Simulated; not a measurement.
**Enthalpy of formation of some silicides and borides**

Method: r²SCAN (PAW). References are measured values at room or unstated temperature, uncorrected, so that the deviations hold thermal and zero-point effects besides the level's error. The table is a random draw of 6 from 9 solids with such references.

Values in eV/atom.

```
solid                 reference  r²SCAN  deviation (eV/atom)
--------------------  ---------  ------  -------------------
B20 (FeSi-type) MnSi    -0.408†  -0.399               +0.009
B20 (FeSi-type) CoSi    -0.511†  -0.493               +0.018
C11b MoSi₂              -0.496†  -0.472               +0.024
C11b WSi₂               -0.283†  -0.311               -0.028
B20 (FeSi-type) RuSi    -0.602†  -0.661               -0.059
fluorite CoSi₂          -0.362†  -0.411               -0.049
```

Over these 6 solids the mean deviation is -0.014 eV/atom, the mean absolute deviation 0.031 eV/atom (median 0.026 eV/atom), and the worst case B20 (FeSi-type) RuSi at -0.059 eV/atom (its reference is marked and can be at fault); the value is above the reference in 3 of 6 cases. Over all 9 the mean deviation is 0.000 eV/atom and the mean absolute deviation 0.040 eV/atom (median 0.028 eV/atom).

Spin–orbit coupling is left out, also for the solids with elements from indium on (C11b WSi2); its size isn't shown.

† marks references with one source in our tables, § those from which another value on file, of any temperature, differs by over 15 %.

Differences are worked out from the printed values.

The solid named is at each level's own relaxed cell; a reference phase can be a single point on another level's cell. Caveats: the magnetic order was assumed, not searched for or taken from measurement (B20 (FeSi-type) MnSi). The program's density-functional and Hartree–Fock values are scalar-relativistic unless marked +SOC, with PAW data made under PBE.

Run without spin polarisation: B20 (FeSi-type) CoSi, C11b MoSi2, C11b WSi2, B20 (FeSi-type) RuSi.

Density-functional runs with spin start from parallel moments for B20 (FeSi-type) MnSi.

Not in this set, of the silicides and borides with a reference value in our tables and a result at some level: 25 for no value at r²SCAN (not run, a failed fit, an unstable or unbound cell, or a value held back for tests); 12 for a reference of another kind, counted apart; 4 for a doubt noted on the run at r²SCAN. These can be a level's worst cases. At least 6 more with a reference value are held back for tests. Layered and molecular crystals are counted apart.

References as tabulated in Wang et al. (2021), doi:10.1038/s41598-021-94550-5.
